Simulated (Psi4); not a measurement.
# CH2ClF (chlorofluoromethane): TPSSh/aug-cc-pVDZ

What is the vertical electron affinity of CH2ClF (chlorofluoromethane) at TPSSh/aug-cc-pVDZ? 

The results are computed with Psi4 1.11.

1 further run of the same task is left out (set aside as unsound or not needed).

**Experimental background.**

From NIST CCCBDB, for the gas: dipole moment 1.82 D.

How close the calculation comes is told below.

## (1) The molecule

CH2ClF: 5 atoms, total charge 0, spin state singlet. As SMILES, `FCCl`. The shape is that of a PBE0-D4/def2-TZVP optimisation.

Bond lengths: F1–C2 1.355 Å, C2–Cl3 1.766 Å, C2–H4 1.089 Å, C2–H5 1.089 Å. Angles: F1–C2–Cl3 110.5°, F1–C2–H4 109.3°, F1–C2–H5 109.3°, Cl3–C2–H4 107.8°, Cl3–C2–H5 107.8°, H4–C2–H5 112.3°.

## (2) The energy at TPSSh/aug-cc-pVDZ

input.inp

```
memory 2200 mb

molecule molecule1 {
  0 1
  F     -0.970450     0.560520     0.766500
  C      0.083560     0.089320     0.058070
  Cl    -0.422970    -1.232890    -0.998060
  H      0.832130    -0.302600     0.745580
  H      0.477720     0.885670    -0.572080
  units angstrom
  symmetry c1
}

set {
  basis aug-cc-pVDZ
  puream true
  e_convergence 1e-09
  d_convergence 1e-08
  scf_type pk
  dft_radial_points 99
  dft_spherical_points 590
}

e_tot, wfn = energy("tpssh", return_wfn=True)
print_variables()
```

Started as:

```
$ psi4 input.inp input.out -n 1
```

input.out:

```text
[...]
  Running in c1 symmetry.
[...]
  Nuclear repulsion =  101.669889195457586
[...]
  Multiplicity = 1
[...]
  Nalpha       = 17
  Nbeta        = 17
[...]
    Number of basis functions: 91
[...]
   @RKS iter   1:  -599.29025349876713   -1.69880e-01   4.73282e-03 DIIS/ADIIS
[...]
   @RKS iter  11:  -599.38340301190783   -2.72848e-12   3.44966e-09 DIIS
[...]
    Orbital Energies [Eh]
    ---------------------
    Doubly Occupied:
       1A   -101.398194     2A    -24.645395     3A    -10.270500
       4A     -9.389425     5A     -7.138110     6A     -7.127891
       7A     -7.127207     8A     -1.218602     9A     -0.849877
      10A     -0.673521    11A     -0.517897    12A     -0.516548
      13A     -0.478946    14A     -0.372176    15A     -0.366633
      16A     -0.315338    17A     -0.298596
[...]
  @RKS Final Energy:  -599.38340301190783
   => Energetics <=
    Nuclear Repulsion Energy =            101.6698891954575856
    One-Electron Energy =               -1029.0492661415876228
    Two-Electron Energy =                 368.5423017060296615
    DFT Exchange-Correlation Energy =     -40.5463277718072845
    Empirical Dispersion Energy =           0.0000000000000000
    VV10 Nonlocal Energy =                  0.0000000000000000
    Total Energy =                       -599.3834030119076033
[...]
 Multipole Moments:
 ------------------------------------------------------------------------------------
     Multipole            Electronic (a.u.)      Nuclear  (a.u.)        Total (a.u.)
 ------------------------------------------------------------------------------------
 L = 1.  Multiply by 2.5417464519 to convert [e a0] to [Debye]
 Dipole X            :         -1.8820899            2.5379658            0.6558759
 Dipole Y            :         -0.8822762            1.1537883            0.2715121
 Dipole Z            :         -0.2894145            0.3578521            0.0684376
 Magnitude           :                                                    0.7131449
[...]
```

Run time: 21 s. Hardware: 1 thread of Intel Xeon 6975P-C (Granite Rapids), shared host; peak memory 1.3 GiB.

## (3) The doublet anion at the same level

ch2clf.py

```python
import psi4

psi4.set_memory(2200000000)
psi4.set_num_threads(1)
psi4.set_output_file('psi4.out', False)

geom = psi4.geometry("""
-1 2
F     -1.83388472     1.05922929     1.44847507
C      0.15790551     0.16879034     0.10973640
Cl    -0.79929746    -2.32982444    -1.88606006
H      1.57249780    -0.57183113     1.40894200
H      0.90275996     1.67367374    -1.08107452
units au
symmetry c1
""")

options = {'basis': 'aug-cc-pVDZ', 'reference': 'uks', 'puream': True, 'e_convergence': 1e-09, 'd_convergence': 1e-08, 'scf_type': 'pk', 'dft_radial_points': 99, 'dft_spherical_points': 590, 'maxiter': 100}
psi4.set_options(options)

e = psi4.energy("tpssh", molecule=geom)
print(f'total energy {e:.8f} hartree = {e * 27.211386:.5f} eV')
```

Started as:

```
$ python ch2clf.py
```

psi4.out:

```text
[...]
  Running in c1 symmetry.
[...]
  Nuclear repulsion =  101.669889247299878
[...]
  Multiplicity = 2
[...]
  Nalpha       = 18
  Nbeta        = 17
[...]
    Number of basis functions: 91
[...]
   @UKS iter   1:  -599.01509547441617    1.05278e-01   7.44526e-03 ADIIS/DIIS
[...]
   @UKS iter  14:  -599.36115267956848   -5.34328e-12   4.70012e-09 DIIS
[...]
   @S^2 Observed:                7.501223305E-01
[...]
    Orbital Energies [Eh]
    ---------------------
    Alpha Occupied:
       1A   -101.266842     2A    -24.509767     3A    -10.124042
       4A     -9.258044     5A     -7.006340     6A     -6.996746
       7A     -6.996067     8A     -1.082567     9A     -0.716192
      10A     -0.533951    11A     -0.379460    12A     -0.374890
      13A     -0.344696    14A     -0.235108    15A     -0.231368
      16A     -0.185572    17A     -0.165724    18A      0.065228
    Alpha Virtual:
      19A      0.091644    20A      0.112100    21A      0.132941
      22A      0.151103    23A      0.188378    24A      0.194437
      25A      0.196379    26A      0.200352    27A      0.222239
[...]
  @UKS Final Energy:  -599.36115267956848
   => Energetics <=
    Nuclear Repulsion Energy =            101.6698892472998779
    One-Electron Energy =               -1033.6189751008041640
    Two-Electron Energy =                 373.2143982053327136
    DFT Exchange-Correlation Energy =     -40.6264650313970321
    Empirical Dispersion Energy =           0.0000000000000000
    VV10 Nonlocal Energy =                  0.0000000000000000
    Total Energy =                       -599.3611526795685904
[...]
 Multipole Moments:
 ------------------------------------------------------------------------------------
     Multipole            Electronic (a.u.)      Nuclear  (a.u.)        Total (a.u.)
 ------------------------------------------------------------------------------------
 L = 1.  Multiply by 2.5417464519 to convert [e a0] to [Debye]
 Dipole X            :         -5.2764527            2.5379658           -2.7384869
 Dipole Y            :         -2.9879801            1.1537883           -1.8341918
 Dipole Z            :         -1.2753553            0.3578521           -0.9175032
 Magnitude           :                                                    3.4213129
[...]
```

Standard output:

```text
total energy -599.36115268 hartree = -16309.44768 eV
```

Wall time 38 s (1 thread of Intel Xeon 6975P-C (Granite Rapids), shared host); peak memory 1.3 GiB.

## (4) Outcome

At TPSSh/aug-cc-pVDZ:

| quantity | value |
| --- | --- |
| singlet CH2ClF: total energy | -599.38340 Eh |
| singlet CH2ClF: dipole moment | 1.81 D |
| singlet CH2ClF: HOMO energy | -8.13 eV |
| singlet CH2ClF: LUMO energy | -0.37 eV |
| singlet CH2ClF: HOMO–LUMO gap | 7.76 eV |
| doublet anion: total energy | -599.36115 Eh |
| doublet anion: HOMO energy (highest over α and β) | 1.77 eV |
| doublet anion: LUMO energy (lowest over α and β) | 2.30 eV |
| doublet anion: ⟨S²⟩ | 0.750 |
| vertical electron affinity (to the doublet anion) | -0.605 eV |

**Reading.** The anion lies 0.61 eV (58.4 kJ/mol) above the neutral: the electron isn't bound at this level, and such a value depends on the basis. At TPSSh/aug-cc-pVDZ: The measured dipole moment is 1.82 D (NIST CCCBDB); the computed value is within 0.01 D. The HOMO (doublet anion) lies at positive energy, 1.77 eV; only total energies tell whether the electron is bound.
